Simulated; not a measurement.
With DFT-PBE with PAW potentials, CeO₂ in the fluorite structure (Fm-3m) relaxes to a = 5.465 Å. Ce has 8 nearest neighbours from 2.37 Å (cubic); O has 4 nearest neighbours from 2.37 Å (tetrahedral). Its formation energy from the elements is -329 kJ/mol of atoms, with no fitted shifts.

It is gapped at this level: 1.87 eV (indirect). The valence maximum lies on the K–Γ line, 29 % of the way from K and the conduction minimum at L (4 equivalent valleys). Gap from PBE with spin–orbit coupling: 1.78 eV. Electrons at the band edge weigh 1.4, 11, 11 mₑ (principal values). The hole mass is 1.1, 1.4, 2.1 mₑ (principal values).

An equation-of-state fit gives a bulk modulus of 173 GPa.

Measured, for comparison: a (Å) 5.391 [0 K or low temperature; 0 K; as given in arXiv:2411.06536] against 5.465; B₀ (GPa) 220 [room temperature; as given in High Pressure Brillouin Spectroscopy and X-ray Diffraction of Cerium Dioxide, PMC8269805] against 173; ΔH_f (eV/atom) -3.76 [room temperature; 298 K; as given in CRC Handbook of Chemistry and Physics, Standard Thermodynamic Properties of Chemical Substances] against -3.41. The calculation is for a static lattice.

Symmetry was held in the PBE relaxation. No spin polarisation was allowed. The 4f shell is in the valence. No Hubbard U is applied. The references are the lowest solids computed at this level, not always the standard phases (solids in place of the gases). Spin–orbit coupling is left out wherever it is not named.

Potentials: the earlier of the program's two PAW sets.
